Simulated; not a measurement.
La2O3: computed property card

La2O3:
```
La2O3
1.0
    3.90622     0.00000     0.00000
   -1.95311     3.38288     0.00000
    0.00000     0.00000     6.04095
La O
2 3
Direct
  0.66667   0.33333   0.75462
  0.33333   0.66667   0.24538
  0.66667   0.33333   0.35399
  0.33333   0.66667   0.64601
  0.00000   0.00000   0.00000
```

Space group P-3m1 (No. 164), La2O3 or Ni2Al3 type; conventional cell a = b = 3.9062 Å, c = 6.0409 Å, α = β = 90.00°, γ = 120.00°.

Method: PBEsol (plane waves, PAW). Geometry: relaxed at this level of theory. Other levels are named where they apply.

Cell and energy:

```json
{
  "volume_per_atom": "15.97 Å³",
  "density": "6.78 g/cm³",
  "Formation energy from the elements (no fitted shifts)": "-330 kJ/mol of atoms"
}
```

Electronic structure:

```json
{
  "band_gap": "3.77 eV (indirect)",
  "valence_band_maximum": "on the H–A line, 24 % of the way from H",
  "conduction_band_minimum": "at K (2 equivalent valleys)",
  "smallest_direct_gap_on_the_standard_path": "3.86 eV",
  "electron_effective_mass": "1.3 mₑ (isotropic)",
  "Electron effective mass with spin–orbit coupling": "1.3 mₑ (isotropic)",
  "Hole effective mass with spin–orbit coupling": "1.1, 1.3, 4.2 mₑ (principal values)",
  "HSE06 gap on the PBEsol cell": "5.30 eV",
  "Gap with spin–orbit coupling": "3.76 eV"
}
```

Mechanics:

```json
{
 "Bulk modulus (Birch–Murnaghan fit)": "117 GPa",
 "Pressure derivative B′": "3.5",
 "Elastic constants (relaxed ions, GPa)": "C11 = 216, C12 = 131, C13 = 86.4, C14 = 29.6, C33 = 133, C44 = 64.2",
 "mechanical_stability": "stable (all eigenvalues of C positive)",
 "hill_bulk_and_shear_moduli": "124 and 43.7 GPa",
 "Young's modulus": "117 GPa",
 "Poisson's ratio": "0.34",
 "debye_temperature_from_the_elastic_constants": "337 K"
}
```

Dielectric response:

```json
{
  "Electronic dielectric constant ε∞ (DFPT)": "4.91 (xx = yy), 4.84 (zz)",
  "Born charges (a third of the trace)": "La +4.10, O -2.76 to -2.68 e"
}
```

Measured values beside these (the calculation is for a static lattice, so differences also hold thermal and zero-point effects unless the basis says static lattice):

```tsv
quantity	measured	PBEsol	basis and source
gap (eV)	5.50	3.77 (3.76 with spin–orbit coupling); HSE06 5.30	optical gap; temperature not stated; phase assumed; as given in arXiv:1208.0503
a (Å)	3.934	3.906	room temperature; 300 K; as given in Juan A. Santana, Jaron T. Krogel, Paul R. C. Kent et al., The Journal of Chemical Physics (2016), arXiv:1608.06321
c (Å)	6.130	6.041	temperature not stated; as given in arXiv:1107.4261
B₀ (GPa)	113	117	room temperature; 300 K; as given in Juan A. Santana, Jaron T. Krogel, Paul R. C. Kent et al., The Journal of Chemical Physics (2016), arXiv:1608.06321
ΔH_f (eV/atom)	-3.72	-3.42	room temperature; 298 K; as given in Yubo Zhang, Daniil A. Kitchaev, Julia Yang et al., npj Computational Materials (2018), doi:10.1038/s41524-018-0065-z
```

The PBEsol relaxation kept the symmetry of its start. The references are the lowest solids computed at this level, not always the standard phases (solids in place of the gases). Scalar-relativistic: spin–orbit coupling is off unless named, which matters more the heavier the elements.

Potentials: the earlier of the program's two PAW sets. The files were generated under PBE; for other functionals the program regenerates the frozen cores, and for LDA and PBEsol the local potential too.
